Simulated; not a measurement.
**BSiH (singlet): from Hartree-Fock to the top rungs at scale of all distances = 1.988, 6-31G**

Aim: climb from Hartree-Fock through coupled cluster and multireference methods for BSiH (singlet) at one geometry and basis, and see what each rung misses.

Method: 6-31G, core rule «outside noble gas», up to 6 orbitals frozen; program: unnamed code, Gaussian basis.

To be run: UHF; CCSD(T) on RHF; CCSD(T) on UHF; BCCD(T) on RHF; CISD; CCSDT(Q) on RHF; CCSDT(Q) on UHF; CISDTQ; CCSDTQ on RHF; CASSCF and MRCISD+Q, 2 electrons in 2 orbitals; CASSCF and NEVPT2, 2 electrons in 2 orbitals; CASSCF and MRCISD+Q, 8 electrons in 9 orbitals; CASSCF and NEVPT2, 8 electrons in 9 orbitals; Full CI.

21 further runs of the same task are left out: 1 for a mislabelled method, 1 for a known fault of the program, 18 that didn't finish, 1 set aside as unsound or not needed.

## (1) The geometry

The geometry derives from a PBE0/def2-TZVP stationary point (not a proven minimum). All distances are scaled together.

3 atoms, charge 0, spin multiplicity 1.

Atoms are counted from 1 here; the program's logs count them from 0.

No contacts short enough for the rule that draws bonds.

In the tables R marks a restricted determinant and U an unrestricted one; 'pair' is the active space of 2 electrons in 2 orbitals; 'valence' is the active space of 8 electrons in 9 orbitals; energies count from the table's Hartree-Fock row.

## (2) UHF

File in.yaml:

```yaml
crystal:
  periodic: [false, false, false]
  atoms:
    - {symbol: Si, position_ang: [0.000000, 0.000000, 0.346370]}
    - {symbol: B, position_ang: [0.000000, 0.000000, -3.706279]}
    - {symbol: H, position_ang: [0.000000, 0.000000, 3.359910]}
basis:
  gaussian: {orbitals: 6-31G}
magnetization: {spin_polarized: true, initial_magnetization: 0}
hamiltonian: {xc: hf}
output: {orbitals: {seedname: orbitals}}
```

Run with:

```console
$ dft run in.yaml --threads 1 --pin off --events-out ev --progress --plain --max-ram 2393MiB
```

Standard output (excerpt; [...] marks lines left out):

```text
Functional definition: HF
  name "HF"
  cite "Fock, Z. Phys. 61, 126 (1930) doi:10.1007/BF01340294"
  parent pbe
[...]
299 factors; integrals over basis functions are off by at most 2.0e-4 eV
[...]
mean field -8540.27426952 eV, -313.8492905992 hartree, gradient 9.1e-6 eV, S^2 1.910175; 15 other end points of the search recorded, 0 dependent functions left out
reference -8540.27426952 eV, -313.8492905992 hartree; 10, 10 occupied and 14, 14 virtual orbitals, 299 factors
Total energy: -8540.27426952 eV, -313.8492905992 hartree
```

Run time: 1.1 s. Hardware: 1 thread of Arm Neoverse V1, shared host.

From the report: ⟨S²⟩ of the determinant 1.910 (pure singlet: 0.00). The determinant is far from a pure spin state, so its energy mixes those of several spin states (harmless only where they are near-degenerate, as at dissociation).

The unrestricted solution breaks the spin symmetry, so the restricted determinant is unstable here.

## (3) CCSD(T) on RHF

in.yaml, as its differences from that of step 2:

```diff
@@ -8,4 +8,3 @@
   gaussian: {orbitals: 6-31G}
-magnetization: {spin_polarized: true, initial_magnetization: 0}
-hamiltonian: {xc: hf}
-output: {orbitals: {seedname: orbitals}}
+magnetization: {spin_polarized: false}
+correlation: {method: ccsd_t, electrons: outside_noble_gas}
```

The command is unchanged.

Standard output (excerpt; [...] marks lines left out):

```text
Functional definition: HF
  name "HF"
  cite "Fock, Z. Phys. 61, 126 (1930) doi:10.1007/BF01340294"
  parent pbe
[...]
299 factors; integrals over basis functions are off by at most 2.0e-4 eV
[...]
mean field -8535.31444237 eV, -313.6670203133 hartree, gradient 2.2e-6 eV, S^2 0.000000; 24 other end points of the search recorded, 0 dependent functions left out; unrestricted orbitals would lower it
[...]
determinant -8535.31444237 eV, -313.6670203133 hartree, with singles and doubles -8541.19012984 eV, -313.8829478451 hartree
determinant -8535.22839815 eV, -313.6638582463 hartree, with singles and doubles -8540.86063448 eV, -313.8708391140 hartree
determinant -8534.61963970 eV, -313.6414867859 hartree, with singles and doubles -8540.40381349 eV, -313.8540512521 hartree
determinant -8534.51549637 eV, -313.6376595893 hartree, with singles and doubles -8539.55881882 eV, -313.8229982708 hartree
[...]
determinant -8535.22839815 eV, -313.6638582463 hartree, with singles and doubles -8540.86063213 eV, -313.8708390276 hartree
determinant -8535.22839815 eV, -313.6638582463 hartree, with singles and doubles -8542.26415942 eV, -313.9224177041 hartree
[...]
unrestricted determinant -8540.27426950 eV, -313.8492905984 hartree, S^2 1.9102
6 core orbitals not correlated: weight in the atoms' cores, before any rotation towards them, 1.000 or more for the frozen orbitals, at most 0.000 for the correlated occupied ones
reference -8535.31444237 eV, -313.6670203133 hartree; 4, 4 occupied and 14, 14 virtual orbitals, 299 factors
second order -3.86586500 eV of doubles, -0.00000000 eV of singles
cycle   1  -3.92921584 eV  change    -1.3e0 eV  update   2.0e-1
[...]
cycle  32  -7.04497910 eV  change   -4.3e-6 eV  update   2.7e-6
perturbative correction -0.65965280 eV, -0.0242417932 hartree
WARN: the results are in doubt because among natural orbitals full CI differs from the method by +0.434 eV
Total energy: -8543.01907427 eV, -313.9501603130 hartree
In doubt: among natural orbitals full CI differs from the method by +0.434 eV
```

It took 2.9 s on 1 thread of Arm Neoverse V1, shared host.

From the report: correlation -7.7046 eV; T1 0.111; largest double amplitude 0.93. Mind the lines of doubt at the end of the log.

## (4) CCSD(T) on UHF

in.yaml, as its differences from that of step 3:

```diff
@@ -8,3 +8,3 @@
   gaussian: {orbitals: 6-31G}
-magnetization: {spin_polarized: false}
+magnetization: {spin_polarized: true, initial_magnetization: 0}
 correlation: {method: ccsd_t, electrons: outside_noble_gas}
```

Launched as before.

Standard output (excerpt; [...] marks lines left out):

```text
Functional definition: HF
  name "HF"
  cite "Fock, Z. Phys. 61, 126 (1930) doi:10.1007/BF01340294"
  parent pbe
[...]
299 factors; integrals over basis functions are off by at most 2.0e-4 eV
[...]
mean field -8540.27426952 eV, -313.8492905992 hartree, gradient 1.5e-6 eV, S^2 1.910175; 60 other end points of the search recorded, 0 dependent functions left out
determinant -8540.27426952 eV, -313.8492905992 hartree, with singles and doubles -8542.15788114 eV, -313.9185120494 hartree
determinant -8540.26987274 eV, -313.8491290205 hartree, with singles and doubles -8542.14795442 eV, -313.9181472493 hartree
determinant -8540.26477267 eV, -313.8489415962 hartree, with singles and doubles -8542.17293821 eV, -313.9190653864 hartree
determinant -8540.25981317 eV, -313.8487593381 hartree, with singles and doubles -8542.06629632 eV, -313.9151463694 hartree
[...]
determinant -8539.66807659 eV, -313.8270134197 hartree, with no singles and doubles
determinant -8539.66129035 eV, -313.8267640300 hartree, with singles and doubles -8542.16859433 eV, -313.9189057516 hartree
determinant -8539.64020904 eV, -313.8259893061 hartree, with singles and doubles -8541.89051467 eV, -313.9086865130 hartree
determinant -8539.63428166 eV, -313.8257714791 hartree, with singles and doubles -8541.88830290 eV, -313.9086052319 hartree
6 core orbitals not correlated: weight in the atoms' cores, before any rotation towards them, 1.000 or more for the frozen orbitals, at most 0.000 for the correlated occupied ones
reference -8540.26477267 eV, -313.8489415962 hartree; 4, 4 occupied and 14, 14 virtual orbitals, 299 factors
second order -1.07105323 eV of doubles, -0.00000000 eV of singles
cycle   1  -1.99426890 eV  change    5.6e-7 eV  update   7.3e-6
[...]
cycle  10  -1.99425857 eV  change    1.4e-6 eV  update   9.5e-7
perturbative correction -0.03335411 eV, -0.0012257408 hartree
Total energy: -8542.29238534 eV, -313.9234549875 hartree
```

Run time: 14 s. Hardware: 1 thread of Arm Neoverse V1, shared host.

From the report: ⟨S²⟩ of the determinant 1.878 (pure singlet: 0.00); correlation -2.0276 eV; T1 0.051; largest double amplitude 0.26. The determinant is far from a pure spin state, so its energy mixes those of several spin states (harmless only where they are near-degenerate, as at dissociation).

## (5) BCCD(T) on RHF

in.yaml, as its differences from that of step 4:

```diff
@@ -8,3 +8,3 @@
   gaussian: {orbitals: 6-31G}
-magnetization: {spin_polarized: true, initial_magnetization: 0}
-correlation: {method: ccsd_t, electrons: outside_noble_gas}
+magnetization: {spin_polarized: false}
+correlation: {method: bccd_t, electrons: outside_noble_gas}
```

Launched as before.

Standard output (excerpt; [...] marks lines left out):

```text
Functional definition: HF
  name "HF"
  cite "Fock, Z. Phys. 61, 126 (1930) doi:10.1007/BF01340294"
  parent pbe
[...]
299 factors; integrals over basis functions are off by at most 2.0e-4 eV
[...]
mean field -8535.31444237 eV, -313.6670203133 hartree, gradient 2.2e-6 eV, S^2 0.000000; 24 other end points of the search recorded, 0 dependent functions left out; unrestricted orbitals would lower it
[...]
determinant -8535.31444237 eV, -313.6670203133 hartree, with singles and doubles -8541.19012984 eV, -313.8829478451 hartree
determinant -8535.22839815 eV, -313.6638582463 hartree, with singles and doubles -8540.86063448 eV, -313.8708391140 hartree
determinant -8534.61963970 eV, -313.6414867859 hartree, with singles and doubles -8540.40381349 eV, -313.8540512521 hartree
determinant -8534.51549637 eV, -313.6376595893 hartree, with singles and doubles -8539.55881882 eV, -313.8229982708 hartree
[...]
determinant -8535.22839815 eV, -313.6638582463 hartree, with singles and doubles -8540.86063213 eV, -313.8708390276 hartree
determinant -8535.22839815 eV, -313.6638582463 hartree, with singles and doubles -8542.26415942 eV, -313.9224177041 hartree
[...]
unrestricted determinant -8540.27426950 eV, -313.8492905984 hartree, S^2 1.9102
6 core orbitals not correlated: weight in the atoms' cores, before any rotation towards them, 1.000 or more for the frozen orbitals, at most 0.000 for the correlated occupied ones
reference -8535.31444237 eV, -313.6670203133 hartree; 4, 4 occupied and 14, 14 virtual orbitals, 299 factors
second order -3.86586500 eV of doubles, -0.00000000 eV of singles
cycle   1  -7.07153800 eV  change   -2.7e-2 eV  update   2.6e-1
[...]
cycle 130  -7.13054093 eV  change   -5.6e-6 eV  update   7.4e-7
perturbative correction -0.43859028 eV, -0.0161178955 hartree
WARN: the results are in doubt because among natural orbitals full CI differs from the method by +0.351 eV
Total energy: -8542.88357358 eV, -313.9451807547 hartree
In doubt: among natural orbitals full CI differs from the method by +0.351 eV
```

Wall time 3.2 s (1 thread of Arm Neoverse V1, shared host).

From the report: correlation -7.5691 eV; largest double amplitude 0.76. The program marks this result as in doubt; its last lines say why.

## (6) CISD

in.yaml, as its differences from that of step 5:

```diff
@@ -8,3 +8,2 @@
   gaussian: {orbitals: 6-31G}
-magnetization: {spin_polarized: false}
-correlation: {method: bccd_t, electrons: outside_noble_gas}
+correlation: {active_space: {ras: {orbitals: [4, 0, 14], electrons: 8, max_holes: 2, max_particles: 2}, fixed_orbitals: true}}
```

The command is unchanged.

Standard output (excerpt; [...] marks lines left out):

```text
Functional definition: HF
  name "HF"
  cite "Fock, Z. Phys. 61, 126 (1930) doi:10.1007/BF01340294"
  parent pbe
[...]
299 factors; integrals over basis functions are off by at most 2.0e-4 eV
[...]
mean field -8535.31444237 eV, -313.6670203133 hartree, gradient 2.2e-6 eV, S^2 0.000000; 22 other end points of the search recorded, 0 dependent functions left out
reference -8535.31444237 eV, -313.6670203133 hartree; 10, 10 occupied and 14, 14 virtual orbitals, 299 factors
state -8540.32931484 eV, -313.8513134774 hartree
Total energy: -8540.32931484 eV, -313.8513134774 hartree
```

Wall time 0.75 s (1 thread of Arm Neoverse V1, shared host).

From the report: 2,549 determinants.

## (7) CCSDT(Q) on RHF

in.yaml, as its differences from that of step 6:

```diff
@@ -8,2 +8,3 @@
   gaussian: {orbitals: 6-31G}
-correlation: {active_space: {ras: {orbitals: [4, 0, 14], electrons: 8, max_holes: 2, max_particles: 2}, fixed_orbitals: true}}
+magnetization: {spin_polarized: false}
+correlation: {method: ccsdt_q, electrons: outside_noble_gas}
```

The command is unchanged.

Standard output (excerpt; [...] marks lines left out):

```text
Functional definition: HF
  name "HF"
  cite "Fock, Z. Phys. 61, 126 (1930) doi:10.1007/BF01340294"
  parent pbe
[...]
489 factors; integrals over basis functions are off by at most 1.5e-7 eV
[...]
mean field -8535.31443558 eV, -313.6670200637 hartree, gradient 1.8e-6 eV, S^2 0.000000; 23 other end points of the search recorded, 0 dependent functions left out; unrestricted orbitals would lower it
[...]
determinant -8535.31443558 eV, -313.6670200637 hartree, with singles and doubles -8541.19009175 eV, -313.8829464454 hartree
determinant -8535.22843672 eV, -313.6638596639 hartree, with singles and doubles -8540.86063426 eV, -313.8708391059 hartree
determinant -8534.61970682 eV, -313.6414892525 hartree, with singles and doubles -8540.40382427 eV, -313.8540516484 hartree
determinant -8534.51557737 eV, -313.6376625660 hartree, with singles and doubles -8539.55893005 eV, -313.8230023583 hartree
[...]
determinant -8535.31443558 eV, -313.6670200637 hartree, with singles and doubles -8542.35933819 eV, -313.9259154594 hartree
determinant -8535.22843672 eV, -313.6638596639 hartree, with singles and doubles -8542.26408987 eV, -313.9224151483 hartree
[...]
unrestricted determinant -8540.27429662 eV, -313.8492915949 hartree, S^2 1.9102
6 core orbitals not correlated: weight in the atoms' cores, before any rotation towards them, 1.000 or more for the frozen orbitals, at most 0.000 for the correlated occupied ones
reference -8535.31443558 eV, -313.6670200637 hartree; 4, 4 occupied and 14, 14 virtual orbitals, 489 factors
second order -3.86596959 eV of doubles, -0.00000000 eV of singles
cycle   1  -3.92919599 eV  change    -1.3e0 eV  update   2.1e-1
[...]
cycle  85  -7.39741791 eV  change   -4.5e-7 eV  update   3.2e-7
perturbative correction 0.72617778 eV, 0.0266865411 hartree
WARN: the results are in doubt because among natural orbitals full CI differs from the method by -0.248 eV
Total energy: -8541.98567571 eV, -313.9121836165 hartree
In doubt: among natural orbitals full CI differs from the method by -0.248 eV
```

It took 5.5 s on 1 thread of Arm Neoverse V1, shared host.

From the report: correlation -6.6712 eV; T1 0.197; largest double amplitude 1.11. Mind the lines of doubt at the end of the log.

## (8) CCSDT(Q) on UHF

in.yaml, as its differences from that of step 7:

```diff
@@ -8,3 +8,3 @@
   gaussian: {orbitals: 6-31G}
-magnetization: {spin_polarized: false}
+magnetization: {spin_polarized: true, initial_magnetization: 0}
 correlation: {method: ccsdt_q, electrons: outside_noble_gas}
```

Launched as before.

Standard output (excerpt; [...] marks lines left out):

```text
Functional definition: HF
  name "HF"
  cite "Fock, Z. Phys. 61, 126 (1930) doi:10.1007/BF01340294"
  parent pbe
[...]
489 factors; integrals over basis functions are off by at most 1.5e-7 eV
[...]
mean field -8540.27429665 eV, -313.8492915961 hartree, gradient 1.4e-6 eV, S^2 1.910173; 49 other end points of the search recorded, 0 dependent functions left out
determinant -8540.27429665 eV, -313.8492915961 hartree, with singles and doubles -8542.15789609 eV, -313.9185125986 hartree
determinant -8540.26989881 eV, -313.8491299783 hartree, with singles and doubles -8542.14796813 eV, -313.9181477528 hartree
determinant -8540.26480129 eV, -313.8489426482 hartree, with singles and doubles -8542.17294513 eV, -313.9190656407 hartree
determinant -8540.25983908 eV, -313.8487602900 hartree, with singles and doubles -8542.06631470 eV, -313.9151470447 hartree
[...]
determinant -8539.66819762 eV, -313.8270178676 hartree, with no singles and doubles
determinant -8539.66141133 eV, -313.8267684758 hartree, with singles and doubles -8542.16860460 eV, -313.9189061292 hartree
determinant -8539.64030902 eV, -313.8259929805 hartree, with singles and doubles -8541.89063251 eV, -313.9086908434 hartree
determinant -8539.63438583 eV, -313.8257753073 hartree, with singles and doubles -8541.88845602 eV, -313.9086108589 hartree
6 core orbitals not correlated: weight in the atoms' cores, before any rotation towards them, 1.000 or more for the frozen orbitals, at most 0.000 for the correlated occupied ones
reference -8540.26480129 eV, -313.8489426482 hartree; 4, 4 occupied and 14, 14 virtual orbitals, 489 factors
second order -1.07107054 eV of doubles, -0.00000000 eV of singles
cycle   1  -1.50416127 eV  change   -4.3e-1 eV  update   7.8e-2
[...]
cycle 126  -2.05498418 eV  change   -1.6e-7 eV  update   5.2e-7
perturbative correction -0.00192166 eV, -0.0000706196 hartree
Total energy: -8542.32170713 eV, -313.9245325434 hartree
```

Wall time 23 s (1 thread of Arm Neoverse V1, shared host).

From the report: ⟨S²⟩ of the determinant 1.878 (pure singlet: 0.00); correlation -2.0569 eV; T1 0.061; largest double amplitude 0.32. The determinant is far from a pure spin state, so its energy mixes those of several spin states (harmless only where they are near-degenerate, as at dissociation).

## (9) CISDTQ

in.yaml, as its differences from that of step 8:

```diff
@@ -8,3 +8,2 @@
   gaussian: {orbitals: 6-31G}
-magnetization: {spin_polarized: true, initial_magnetization: 0}
-correlation: {method: ccsdt_q, electrons: outside_noble_gas}
+correlation: {active_space: {ras: {orbitals: [4, 0, 14], electrons: 8, max_holes: 4, max_particles: 4}, fixed_orbitals: true}}
```

The command is unchanged.

Standard output (excerpt; [...] marks lines left out):

```text
Functional definition: HF
  name "HF"
  cite "Fock, Z. Phys. 61, 126 (1930) doi:10.1007/BF01340294"
  parent pbe
[...]
299 factors; integrals over basis functions are off by at most 2.0e-4 eV
[...]
mean field -8535.31444237 eV, -313.6670203133 hartree, gradient 2.2e-6 eV, S^2 0.000000; 22 other end points of the search recorded, 0 dependent functions left out
reference -8535.31444237 eV, -313.6670203133 hartree; 10, 10 occupied and 14, 14 virtual orbitals, 299 factors
state -8542.09354216 eV, -313.9161476355 hartree
Total energy: -8542.09354216 eV, -313.9161476355 hartree
```

Wall time 5.5 s (1 thread of Arm Neoverse V1, shared host).

From the report: 269,499 determinants.

[end of part 1 of 2]
